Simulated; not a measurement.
## Zinc-blende HgTe: properties by level of theory

Reference values: lattice constant a 6.46 Å (measured, room temperature, no zero-point or thermal correction; as tabulated in Cava et al. (2013), arXiv:1302.1059); bulk modulus 42.3 GPa (measured, temperature not stated, not corrected to a static lattice; as tabulated in Toher et al. (2017), arXiv:1611.05714).

```
level (code)            lattice constant a (Å)  bulk modulus (GPa)  band gap (eV)
----------------------  ----------------------  ------------------  -------------
PBE-D3(BJ)                      6.545                39.9           0.00
PBEsol-D3(BJ)                   6.428                47.7           0.00
r²SCAN+SOC                      6.550                40.9           0.00
r²SCAN-D4                       6.544                41.9           0.00
r²SCAN50                        6.476                49.1           1.92
r²SCANh                         6.551                42.0           0.00
```

Differences from the reference values (errors of the level alone only where the reference is corrected to a static lattice):

```csv
level,lattice constant a (%),bulk modulus (%)
PBE-D3(BJ),+1.32,-5.7
PBEsol-D3(BJ),-0.50,+12.8
r²SCAN+SOC,+1.39,-3.3
r²SCAN-D4,+1.30,-0.9
r²SCAN50,+0.25,+16.1
r²SCANh,+1.41,-0.7
```

Nearest: lattice constant a, not ranked (reference at room or unstated temperature); bulk modulus, not ranked (reference at room or unstated temperature).

Computed values are for a static lattice. Spin–orbit coupling is included only where a level's name says +SOC; with heavier elements it mostly lowers gaps and can invert bands. A gap of zero means that the bands touch or overlap; how far they overlap is not shown.  Values are at the level's own equilibrium cell; only the band gap of r²SCAN+SOC is at the measured cell. Cutoffs and k meshes differ between the levels. The program's density-functional and Hartree–Fock values are scalar-relativistic unless marked +SOC, with PAW data made under PBE.

The program's density-functional and Hartree–Fock values are scalar-relativistic unless marked +SOC, with PAW data made under PBE.

Differences are worked out from the printed values.

The program is a quantum-chemistry and plane-wave code.
